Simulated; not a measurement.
## Property card for LaCoO3

LaCoO₃:
```xyz
10
Lattice="2.7015 1.5597 4.3097 -2.7015 1.5597 4.3097 0.0000 -3.1194 4.3097" Properties=species:S:1:pos:R:3 pbc="T T T"
La     0.0000     0.0000     3.2323
La     0.0000     0.0000     9.6969
O     -0.2840    -1.5597     5.3872
O      1.4927     0.5339     5.3872
O     -1.2088     1.0258     5.3872
O      0.2840     1.5597     7.5420
O     -1.4927    -0.5339     7.5420
O      1.2088    -1.0258     7.5420
Co     0.0000     0.0000     0.0000
Co     0.0000     0.0000     6.4646
```
The run is spin-polarised; directions of the spins, atom by atom: 0 0 0 0 0 0 0 0 ↑ ↑.

Space group R-3c (No. 167); conventional cell a = b = 5.4030 Å, c = 12.9292 Å, α = β = 90.00°, γ = 120.00°.

Method: the unnamed program at the PBEsol level (PAW). Structure relaxed to zero pressure with the same functional. Other levels are named where they apply.

Cell and energy:

* **Volume per atom**: 10.90 Å³
* **Density**: 7.49 g/cm³
* **Formation energy from the elements (no fitted shifts)**: -2.28 eV/atom

Electronic structure:

* **Electronic character**: metallic (no gap)
* **Density of states at the Fermi level**: 0.93 states/eV per atom (mean over ±0.08 eV)

Magnetism:

- Magnetic order: ferromagnetic
- Net moment: 0.24 μB per atom

Mechanics:

- Bulk modulus (Birch–Murnaghan fit): 182 GPa
- Pressure derivative B′: 4.6

Measured values beside these (the calculation is for a static lattice, so differences also hold thermal and zero-point effects unless the basis says static lattice):

| quantity | measured | PBEsol | basis and source |
|---|---|---|---|
| gap (eV) | 0.30 | 0.00 (no spin–orbit coupling) | temperature not stated; sources disagree; as given in Jiangang He, Cesare Franchini, Physical Review B (2012), arXiv:1209.0486 |

The workflow started from an entry of the Crystallography Open Database (COD), which files this formula under 3 space groups. Its standing as an ambient phase is unchecked. The cell was relaxed with PBEsol under the symmetry of its start; whether a distortion lowers the energy is not shown. The final state is ferromagnetic, chosen from 5 collinear starts compared on coarse meshes (ties went to the first, and starts can fall back to one state), not a proven ground state. No Hubbard U is applied. The references are the lowest solids computed at this level, not always the standard phases (solids in place of the gases). Spin–orbit coupling is left out wherever it is not named.

Potentials: the later of the program's two PAW sets.
